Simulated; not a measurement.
**BeLiH (triplet): PBE, BLYP, r2SCAN, B97M-V, PBE0, B3LYP over vertical spin and charge gaps, def2-QZVPP**

Aim: run BeLiH (triplet) with these functionals over vertical spin and charge gaps, and hold them against the top wave-function level at the same points.

The runs use an electronic-structure code, Gaussian basis; def2-QZVPP, all electrons in the functionals.

To be run: PBE, BLYP, r2SCAN, B97M-V, PBE0, B3LYP, at charge 0, triplet; charge 0, singlet; charge 0, quintet; charge 1, doublet; charge 1, quartet.

2 further runs of the same task are left out: 2 set aside as unsound or not needed.

**1. The geometry**

The geometry is a PBE0/def2-TZVP stationary point (not a proven minimum).

3 atoms, charge 0, spin multiplicity 3.

Atoms are counted from 1 here; the program's logs count them from 0.

Bond lengths: Li1–H3 1.836 Å, Be2–H3 1.407 Å. Angles: Li1–H3–Be2 97.0°.

No dispersion term is added; B97M-V holds VV10 nonlocal correlation. B3LYP takes the VWN-RPA correlation.

The geometry shown and the zero of energy belong to the point charge 0, triplet. The yardstick, UCCSD(T), and other wave-function levels (R restricted, U unrestricted, valence and pair active spaces) come from earlier runs.

**2. PBE, charge 0, triplet**

The input, in.yaml:

```yaml
crystal:
  periodic: [false, false, false]
  atoms:
    - {symbol: Li, position_ang: [0.000000, -0.047316, 1.389798]}
    - {symbol: Be, position_ang: [0.000000, -0.073663, -1.056032]}
    - {symbol: H, position_ang: [0.000000, 0.984461, -0.128421]}
basis:
  gaussian: {orbitals: "def2-QZVPP.json"}
magnetization: {spin_polarized: true, initial_magnetization: 2}
hamiltonian: {xc: {name: PBE}}
output: {orbitals: {seedname: orbitals}}
```

Launch:

```bash
$ dft run in.yaml --threads 1 --pin off --events-out ev --progress --plain --max-ram 2393MiB
```

The log of the run, cut to the lines that bear on the results:

```text
Functional definition: PBE
  name "PBE"
  cite "Perdew, Burke & Ernzerhof, Phys. Rev. Lett. 77, 3865 (1996) doi:10.1103/PhysRevLett.77.3865"
  parent pbe
[...]
397 factors; their error is unknown
[...]
mean field -617.79025512 eV, -22.7033731222 hartree, gradient 1.9e-5 eV, S^2 2.000600; 5 other end points of the search recorded, 0 dependent functions left out
reference -617.79030633 eV, -22.7033750043 hartree; 5, 3 occupied and 96, 98 virtual orbitals, 397 factors
Total energy: -617.79030633 eV, -22.7033750043 hartree
```

It took 4.5 s on 1 thread of Arm Neoverse V2, shared host.

From the report: ⟨S²⟩ of the determinant 2.001 (pure triplet: 2.00).

**3. PBE, charge 0, singlet**

in.yaml, as its differences from that of step 2:

```diff
@@ -8,3 +8,3 @@
   gaussian: {orbitals: "def2-QZVPP.json"}
-magnetization: {spin_polarized: true, initial_magnetization: 2}
+magnetization: {spin_polarized: true, initial_magnetization: 0}
 hamiltonian: {xc: {name: PBE}}
```

The command is unchanged.

The log of the run, cut to the lines that bear on the results:

```text
Functional definition: PBE
  name "PBE"
  cite "Perdew, Burke & Ernzerhof, Phys. Rev. Lett. 77, 3865 (1996) doi:10.1103/PhysRevLett.77.3865"
  parent pbe
[...]
397 factors; their error is unknown
[...]
mean field -617.92420851 eV, -22.7082958188 hartree, gradient 3.1e-5 eV, S^2 0.628067; 12 other end points of the search recorded, 0 dependent functions left out
reference -617.92425778 eV, -22.7082976295 hartree; 4, 4 occupied and 97, 97 virtual orbitals, 397 factors
Total energy: -617.92425778 eV, -22.7082976295 hartree
```

Run time: 11 s. Hardware: 1 thread of Arm Neoverse V2, shared host.

From the report: ⟨S²⟩ of the determinant 0.628 (pure singlet: 0.00). The determinant is far from a pure spin state, so its energy mixes those of several spin states (harmless only where they are near-degenerate, as at dissociation).

From charge 0, triplet: -12.9 kJ/mol.

**4. PBE, charge 0, quintet**

in.yaml, as its differences from that of step 3:

```diff
@@ -8,3 +8,3 @@
   gaussian: {orbitals: "def2-QZVPP.json"}
-magnetization: {spin_polarized: true, initial_magnetization: 0}
+magnetization: {spin_polarized: true, initial_magnetization: 4}
 hamiltonian: {xc: {name: PBE}}
```

The command is unchanged.

The log of the run, cut to the lines that bear on the results:

```text
Functional definition: PBE
  name "PBE"
  cite "Perdew, Burke & Ernzerhof, Phys. Rev. Lett. 77, 3865 (1996) doi:10.1103/PhysRevLett.77.3865"
  parent pbe
[...]
397 factors; their error is unknown
[...]
mean field -611.96118053 eV, -22.4891585823 hartree, gradient 2.2e-5 eV, S^2 6.000004; 5 other end points of the search recorded, 0 dependent functions left out
reference -611.96123271 eV, -22.4891604998 hartree; 6, 2 occupied and 95, 99 virtual orbitals, 397 factors
Total energy: -611.96123271 eV, -22.4891604998 hartree
```

Run time: 4.3 s. Hardware: 1 thread of Arm Neoverse V2, shared host.

From the report: ⟨S²⟩ of the determinant 6.000 (pure quintet: 6.00).

From charge 0, triplet: +562.4 kJ/mol.

**5. PBE, charge 1, doublet**

in.yaml, as its differences from that of step 4:

```diff
@@ -8,3 +8,4 @@
   gaussian: {orbitals: "def2-QZVPP.json"}
-magnetization: {spin_polarized: true, initial_magnetization: 4}
+total_charge: 1
+magnetization: {spin_polarized: true, initial_magnetization: 1}
 hamiltonian: {xc: {name: PBE}}
```

Launched as before.

The log of the run, cut to the lines that bear on the results:

```text
Functional definition: PBE
  name "PBE"
  cite "Perdew, Burke & Ernzerhof, Phys. Rev. Lett. 77, 3865 (1996) doi:10.1103/PhysRevLett.77.3865"
  parent pbe
[...]
397 factors; their error is unknown
[...]
mean field -612.22496070 eV, -22.4988523246 hartree, gradient 8.1e-5 eV, S^2 0.750718; 0 other end points of the search recorded, 0 dependent functions left out
reference -612.22500783 eV, -22.4988540567 hartree; 4, 3 occupied and 97, 98 virtual orbitals, 397 factors
Total energy: -612.22500783 eV, -22.4988540567 hartree
```

It took 1.4 s on 1 thread of Arm Neoverse V2, shared host.

From the report: ⟨S²⟩ of the determinant 0.751 (pure doublet: 0.75).

From charge 0, triplet: +537.0 kJ/mol.

**6. PBE, charge 1, quartet**

in.yaml, as its differences from that of step 5:

```diff
@@ -9,3 +9,3 @@
 total_charge: 1
-magnetization: {spin_polarized: true, initial_magnetization: 1}
+magnetization: {spin_polarized: true, initial_magnetization: 3}
 hamiltonian: {xc: {name: PBE}}
```

The command is unchanged.

The log of the run, cut to the lines that bear on the results:

```text
Functional definition: PBE
  name "PBE"
  cite "Perdew, Burke & Ernzerhof, Phys. Rev. Lett. 77, 3865 (1996) doi:10.1103/PhysRevLett.77.3865"
  parent pbe
[...]
397 factors; their error is unknown
[...]
mean field -606.02817402 eV, -22.2711246148 hartree, gradient 5.5e-6 eV, S^2 3.750004; 4 other end points of the search recorded, 0 dependent functions left out
reference -606.02823287 eV, -22.2711267774 hartree; 5, 2 occupied and 96, 99 virtual orbitals, 397 factors
Total energy: -606.02823287 eV, -22.2711267774 hartree
```

It took 3.9 s on 1 thread of Arm Neoverse V2, shared host.

From the report: ⟨S²⟩ of the determinant 3.750 (pure quartet: 3.75).

From charge 0, triplet: +1134.9 kJ/mol.

**7. BLYP, charge 0, triplet**

in.yaml, as its differences from that of step 6:

```diff
@@ -8,5 +8,3 @@
   gaussian: {orbitals: "def2-QZVPP.json"}
-total_charge: 1
-magnetization: {spin_polarized: true, initial_magnetization: 3}
-hamiltonian: {xc: {name: PBE}}
-output: {orbitals: {seedname: orbitals}}
+magnetization: {spin_polarized: true, initial_magnetization: 2}
+hamiltonian: {xc: {name: BLYP}}
```

The command is unchanged.

The log of the run, cut to the lines that bear on the results:

```text
Functional definition: BLYP
  name "BLYP"
  cite "Becke, Phys. Rev. A 38, 3098 (1988) doi:10.1103/PhysRevA.38.3098"
  cite "Lee, Yang & Parr, Phys. Rev. B 37, 785 (1988) doi:10.1103/PhysRevB.37.785"
[...]
397 factors; their error is unknown
[...]
mean field -619.06790125 eV, -22.7503257518 hartree, gradient 2.5e-5 eV, S^2 2.000636; 5 other end points of the search recorded, 0 dependent functions left out
reference -619.06817860 eV, -22.7503359441 hartree; 5, 3 occupied and 96, 98 virtual orbitals, 397 factors
Total energy: -619.06817860 eV, -22.7503359441 hartree
```

Wall time 6.5 s (1 thread of Arm Neoverse V2, shared host).

From the report: ⟨S²⟩ of the determinant 2.001 (pure triplet: 2.00).

**8. BLYP, charge 0, singlet**

in.yaml, as its differences from that of step 7:

```diff
@@ -8,3 +8,3 @@
   gaussian: {orbitals: "def2-QZVPP.json"}
-magnetization: {spin_polarized: true, initial_magnetization: 2}
+magnetization: {spin_polarized: true, initial_magnetization: 0}
 hamiltonian: {xc: {name: BLYP}}
```

Same command.

The log of the run, cut to the lines that bear on the results:

```text
Functional definition: BLYP
  name "BLYP"
  cite "Becke, Phys. Rev. A 38, 3098 (1988) doi:10.1103/PhysRevA.38.3098"
  cite "Lee, Yang & Parr, Phys. Rev. B 37, 785 (1988) doi:10.1103/PhysRevB.37.785"
[...]
397 factors; their error is unknown
[...]
mean field -619.29435701 eV, -22.7586478472 hartree, gradient 1.7e-5 eV, S^2 0.540861; 13 other end points of the search recorded, 0 dependent functions left out
reference -619.29463041 eV, -22.7586578944 hartree; 4, 4 occupied and 97, 97 virtual orbitals, 397 factors
Total energy: -619.29463041 eV, -22.7586578944 hartree
```

It took 13 s on 1 thread of Arm Neoverse V2, shared host.

From the report: ⟨S²⟩ of the determinant 0.541 (pure singlet: 0.00). The determinant is far from a pure spin state, so its energy mixes those of several spin states (harmless only where they are near-degenerate, as at dissociation).

From charge 0, triplet: -21.8 kJ/mol.

**9. BLYP, charge 0, quintet**

in.yaml, as its differences from that of step 8:

```diff
@@ -8,3 +8,3 @@
   gaussian: {orbitals: "def2-QZVPP.json"}
-magnetization: {spin_polarized: true, initial_magnetization: 0}
+magnetization: {spin_polarized: true, initial_magnetization: 4}
 hamiltonian: {xc: {name: BLYP}}
```

The command is unchanged.

The log of the run, cut to the lines that bear on the results:

```text
Functional definition: BLYP
  name "BLYP"
  cite "Becke, Phys. Rev. A 38, 3098 (1988) doi:10.1103/PhysRevA.38.3098"
  cite "Lee, Yang & Parr, Phys. Rev. B 37, 785 (1988) doi:10.1103/PhysRevB.37.785"
[...]
397 factors; their error is unknown
[...]
mean field -612.78948741 eV, -22.5195982987 hartree, gradient 3.2e-6 eV, S^2 6.000010; 7 other end points of the search recorded, 0 dependent functions left out
reference -612.78982233 eV, -22.5196106069 hartree; 6, 2 occupied and 95, 99 virtual orbitals, 397 factors
Total energy: -612.78982233 eV, -22.5196106069 hartree
```

Run time: 5.5 s. Hardware: 1 thread of Arm Neoverse V2, shared host.

From the report: ⟨S²⟩ of the determinant 6.000 (pure quintet: 6.00).

From charge 0, triplet: +605.8 kJ/mol.

**10. BLYP, charge 1, doublet**

in.yaml, as its differences from that of step 9:

```diff
@@ -8,3 +8,4 @@
   gaussian: {orbitals: "def2-QZVPP.json"}
-magnetization: {spin_polarized: true, initial_magnetization: 4}
+total_charge: 1
+magnetization: {spin_polarized: true, initial_magnetization: 1}
 hamiltonian: {xc: {name: BLYP}}
```

The command is unchanged.

The log of the run, cut to the lines that bear on the results:

```text
Functional definition: BLYP
  name "BLYP"
  cite "Becke, Phys. Rev. A 38, 3098 (1988) doi:10.1103/PhysRevA.38.3098"
  cite "Lee, Yang & Parr, Phys. Rev. B 37, 785 (1988) doi:10.1103/PhysRevB.37.785"
[...]
397 factors; their error is unknown
[...]
mean field -613.69260032 eV, -22.5527870860 hartree, gradient 3.8e-5 eV, S^2 0.750896; 0 other end points of the search recorded, 0 dependent functions left out
reference -613.69288105 eV, -22.5527974025 hartree; 4, 3 occupied and 97, 98 virtual orbitals, 397 factors
Total energy: -613.69288105 eV, -22.5527974025 hartree
```

Run time: 1.6 s. Hardware: 1 thread of Arm Neoverse V2, shared host.

From the report: ⟨S²⟩ of the determinant 0.751 (pure doublet: 0.75).

From charge 0, triplet: +518.6 kJ/mol.

**11. BLYP, charge 1, quartet**

in.yaml, as its differences from that of step 10:

```diff
@@ -9,3 +9,3 @@
 total_charge: 1
-magnetization: {spin_polarized: true, initial_magnetization: 1}
+magnetization: {spin_polarized: true, initial_magnetization: 3}
 hamiltonian: {xc: {name: BLYP}}
```

Same command.

The log of the run, cut to the lines that bear on the results:

```text
Functional definition: BLYP
  name "BLYP"
  cite "Becke, Phys. Rev. A 38, 3098 (1988) doi:10.1103/PhysRevA.38.3098"
  cite "Lee, Yang & Parr, Phys. Rev. B 37, 785 (1988) doi:10.1103/PhysRevB.37.785"
[...]
397 factors; their error is unknown
[...]
mean field -607.14799012 eV, -22.3122770973 hartree, gradient 5.9e-6 eV, S^2 3.750011; 4 other end points of the search recorded, 0 dependent functions left out
reference -607.14834690 eV, -22.3122902088 hartree; 5, 2 occupied and 96, 99 virtual orbitals, 397 factors
Total energy: -607.14834690 eV, -22.3122902088 hartree
```

Wall time 3.7 s (1 thread of Arm Neoverse V2, shared host).

From the report: ⟨S²⟩ of the determinant 3.750 (pure quartet: 3.75).

From charge 0, triplet: +1150.1 kJ/mol.

**12. r2SCAN, charge 0, triplet**

in.yaml, as its differences from that of step 11:

```diff
@@ -8,4 +8,3 @@
   gaussian: {orbitals: "def2-QZVPP.json"}
-total_charge: 1
-magnetization: {spin_polarized: true, initial_magnetization: 3}
-hamiltonian: {xc: {name: BLYP}}
+magnetization: {spin_polarized: true, initial_magnetization: 2}
+hamiltonian: {xc: {name: r2SCAN}}
```

Launched as before.

The log of the run, cut to the lines that bear on the results:

```text
Functional definition: r2SCAN
  name "r2SCAN"
  cite "Furness, Kaplan, Ning, Perdew & Sun, J. Phys. Chem. Lett. 11, 8208 (2020) doi:10.1021/acs.jpclett.0c02405"
  cite "Furness, Kaplan, Ning, Perdew & Sun, J. Phys. Chem. Lett. 11, 9248 (2020) doi:10.1021/acs.jpclett.0c03077"
  parent r2scan
[...]
397 factors; their error is unknown
[...]
mean field -619.02639787 eV, -22.7488005305 hartree, gradient 1.3e-5 eV, S^2 2.001414; 5 other end points of the search recorded, 0 dependent functions left out
reference -619.02642695 eV, -22.7488015992 hartree; 5, 3 occupied and 96, 98 virtual orbitals, 397 factors
Total energy: -619.02642695 eV, -22.7488015992 hartree
```

Wall time 9 s (1 thread of Arm Neoverse V2, shared host).

From the report: ⟨S²⟩ of the determinant 2.001 (pure triplet: 2.00).

**13. r2SCAN, charge 0, singlet**

in.yaml, as its differences from that of step 12:

```diff
@@ -8,3 +8,3 @@
   gaussian: {orbitals: "def2-QZVPP.json"}
-magnetization: {spin_polarized: true, initial_magnetization: 2}
+magnetization: {spin_polarized: true, initial_magnetization: 0}
 hamiltonian: {xc: {name: r2SCAN}}
```

Launched as before.

The log of the run, cut to the lines that bear on the results:

```text
Functional definition: r2SCAN
  name "r2SCAN"
  cite "Furness, Kaplan, Ning, Perdew & Sun, J. Phys. Chem. Lett. 11, 8208 (2020) doi:10.1021/acs.jpclett.0c02405"
  cite "Furness, Kaplan, Ning, Perdew & Sun, J. Phys. Chem. Lett. 11, 9248 (2020) doi:10.1021/acs.jpclett.0c03077"
  parent r2scan
[...]
397 factors; their error is unknown
[...]
mean field -619.14095015 eV, -22.7530102491 hartree, gradient 9.4e-6 eV, S^2 0.706389; 11 other end points of the search recorded, 0 dependent functions left out
reference -619.14098322 eV, -22.7530114647 hartree; 4, 4 occupied and 97, 97 virtual orbitals, 397 factors
Total energy: -619.14098322 eV, -22.7530114647 hartree
```

Wall time 15 s (1 thread of Arm Neoverse V2, shared host).

From the report: ⟨S²⟩ of the determinant 0.706 (pure singlet: 0.00). The determinant is far from a pure spin state, so its energy mixes those of several spin states (harmless only where they are near-degenerate, as at dissociation).

From charge 0, triplet: -11.1 kJ/mol.

**14. r2SCAN, charge 0, quintet**

in.yaml, as its differences from that of step 13:

```diff
@@ -8,3 +8,3 @@
   gaussian: {orbitals: "def2-QZVPP.json"}
-magnetization: {spin_polarized: true, initial_magnetization: 0}
+magnetization: {spin_polarized: true, initial_magnetization: 4}
 hamiltonian: {xc: {name: r2SCAN}}
```

Launched as before.

The log of the run, cut to the lines that bear on the results:

```text
Functional definition: r2SCAN
  name "r2SCAN"
  cite "Furness, Kaplan, Ning, Perdew & Sun, J. Phys. Chem. Lett. 11, 8208 (2020) doi:10.1021/acs.jpclett.0c02405"
  cite "Furness, Kaplan, Ning, Perdew & Sun, J. Phys. Chem. Lett. 11, 9248 (2020) doi:10.1021/acs.jpclett.0c03077"
  parent r2scan
[...]
397 factors; their error is unknown
[...]
mean field -613.29943512 eV, -22.5383385315 hartree, gradient 2.8e-5 eV, S^2 6.000024; 5 other end points of the search recorded, 0 dependent functions left out
reference -613.29946132 eV, -22.5383394943 hartree; 6, 2 occupied and 95, 99 virtual orbitals, 397 factors
Total energy: -613.29946132 eV, -22.5383394943 hartree
```

Wall time 7.5 s (1 thread of Arm Neoverse V2, shared host).

From the report: ⟨S²⟩ of the determinant 6.000 (pure quintet: 6.00).

From charge 0, triplet: +552.6 kJ/mol.

**15. r2SCAN, charge 1, doublet**

in.yaml, as its differences from that of step 14:

```diff
@@ -8,3 +8,4 @@
   gaussian: {orbitals: "def2-QZVPP.json"}
-magnetization: {spin_polarized: true, initial_magnetization: 4}
+total_charge: 1
+magnetization: {spin_polarized: true, initial_magnetization: 1}
 hamiltonian: {xc: {name: r2SCAN}}
```

The command is unchanged.

The log of the run, cut to the lines that bear on the results:

```text
Functional definition: r2SCAN
  name "r2SCAN"
  cite "Furness, Kaplan, Ning, Perdew & Sun, J. Phys. Chem. Lett. 11, 8208 (2020) doi:10.1021/acs.jpclett.0c02405"
  cite "Furness, Kaplan, Ning, Perdew & Sun, J. Phys. Chem. Lett. 11, 9248 (2020) doi:10.1021/acs.jpclett.0c03077"
  parent r2scan
[...]
397 factors; their error is unknown
[...]
mean field -613.54197946 eV, -22.5472518713 hartree, gradient 3.6e-5 eV, S^2 0.751805; 0 other end points of the search recorded, 0 dependent functions left out
reference -613.54199784 eV, -22.5472525468 hartree; 4, 3 occupied and 97, 98 virtual orbitals, 397 factors
Total energy: -613.54199784 eV, -22.5472525468 hartree
```

Wall time 3 s (1 thread of Arm Neoverse V2, shared host).

From the report: ⟨S²⟩ of the determinant 0.752 (pure doublet: 0.75).

From charge 0, triplet: +529.2 kJ/mol.

**16. r2SCAN, charge 1, quartet**

in.yaml, as its differences from that of step 15:

```diff
@@ -9,3 +9,3 @@
 total_charge: 1
-magnetization: {spin_polarized: true, initial_magnetization: 1}
+magnetization: {spin_polarized: true, initial_magnetization: 3}
 hamiltonian: {xc: {name: r2SCAN}}
```

Launched as before.

The log of the run, cut to the lines that bear on the results:

```text
Functional definition: r2SCAN
  name "r2SCAN"
  cite "Furness, Kaplan, Ning, Perdew & Sun, J. Phys. Chem. Lett. 11, 8208 (2020) doi:10.1021/acs.jpclett.0c02405"
  cite "Furness, Kaplan, Ning, Perdew & Sun, J. Phys. Chem. Lett. 11, 9248 (2020) doi:10.1021/acs.jpclett.0c03077"
  parent r2scan
[...]
397 factors; their error is unknown
[...]
mean field -607.42927989 eV, -22.3226143054 hartree, gradient 6.6e-6 eV, S^2 3.750024; 4 other end points of the search recorded, 0 dependent functions left out
reference -607.42930120 eV, -22.3226150886 hartree; 5, 2 occupied and 96, 99 virtual orbitals, 397 factors
Total energy: -607.42930120 eV, -22.3226150886 hartree
```

Wall time 7.5 s (1 thread of Arm Neoverse V2, shared host).

From the report: ⟨S²⟩ of the determinant 3.750 (pure quartet: 3.75).

From charge 0, triplet: +1119.0 kJ/mol.

**17. B97M-V, charge 0, triplet**

in.yaml, as its differences from that of step 16:

```diff
@@ -8,4 +8,3 @@
   gaussian: {orbitals: "def2-QZVPP.json"}
-total_charge: 1
-magnetization: {spin_polarized: true, initial_magnetization: 3}
-hamiltonian: {xc: {name: r2SCAN}}
+magnetization: {spin_polarized: true, initial_magnetization: 2}
+hamiltonian: {xc: {name: B97M-V}}
```

Launched as before.

The log of the run, cut to the lines that bear on the results:

```text
Functional definition: B97M-V
  name "B97M-V"
  cite "Mardirossian & Head-Gordon, J. Chem. Phys. 142, 074111 (2015) doi:10.1063/1.4907719"
  cite "Becke, J. Chem. Phys. 107, 8554 (1997) doi:10.1063/1.475007"
  cite "Vydrov & Van Voorhis, J. Chem. Phys. 133, 244103 (2010) doi:10.1063/1.3521275"
  # Of w^i u^j: cxij and so on, Table III.
[...]
  gx(w, u) = cx00 + cx01*u + cx02*u^2 + (cx10 + cx11*u)*w
[...]
  gos(w, u) = cos00 + cos01*u + cos03*u^3 + cos10*w + cos32*w^3*u^2
[...]
      + integral(e_c_pw_mod_opposite_spin*gos(b97_w_opposite, b97_u_opposite)) + vv10(b, c)
397 factors; their error is unknown
[...]
mean field -620.64986052 eV, -22.8084616824 hartree, gradient 1.6e-5 eV, S^2 2.001479; 5 other end points of the search recorded, 0 dependent functions left out
reference -620.64993087 eV, -22.8084642677 hartree; 5, 3 occupied and 96, 98 virtual orbitals, 397 factors
Total energy: -620.64993087 eV, -22.8084642677 hartree
```

It took 14 s on 1 thread of Arm Neoverse V2, shared host.

From the report: ⟨S²⟩ of the determinant 2.001 (pure triplet: 2.00).

**18. B97M-V, charge 0, singlet**

in.yaml, as its differences from that of step 17:

```diff
@@ -8,3 +8,3 @@
   gaussian: {orbitals: "def2-QZVPP.json"}
-magnetization: {spin_polarized: true, initial_magnetization: 2}
+magnetization: {spin_polarized: true, initial_magnetization: 0}
 hamiltonian: {xc: {name: B97M-V}}
```

The command is unchanged.

The log of the run, cut to the lines that bear on the results:

```text
Functional definition: B97M-V
  name "B97M-V"
  cite "Mardirossian & Head-Gordon, J. Chem. Phys. 142, 074111 (2015) doi:10.1063/1.4907719"
  cite "Becke, J. Chem. Phys. 107, 8554 (1997) doi:10.1063/1.475007"
  cite "Vydrov & Van Voorhis, J. Chem. Phys. 133, 244103 (2010) doi:10.1063/1.3521275"
  # Of w^i u^j: cxij and so on, Table III.
[...]
  gx(w, u) = cx00 + cx01*u + cx02*u^2 + (cx10 + cx11*u)*w
[...]
  gos(w, u) = cos00 + cos01*u + cos03*u^3 + cos10*w + cos32*w^3*u^2
[...]
      + integral(e_c_pw_mod_opposite_spin*gos(b97_w_opposite, b97_u_opposite)) + vv10(b, c)
397 factors; their error is unknown
[...]
mean field -620.94221612 eV, -22.8192055525 hartree, gradient 1.6e-5 eV, S^2 0.245035; 10 other end points of the search recorded, 0 dependent functions left out
reference -620.94228951 eV, -22.8192082497 hartree; 4, 4 occupied and 97, 97 virtual orbitals, 397 factors
Total energy: -620.94228951 eV, -22.8192082497 hartree
```

Run time: 35 s. Hardware: 1 thread of Arm Neoverse V2, shared host; peak memory 0.26 GiB.

From the report: ⟨S²⟩ of the determinant 0.245 (pure singlet: 0.00).

From charge 0, triplet: -28.2 kJ/mol.

[end of part 1 of 2]
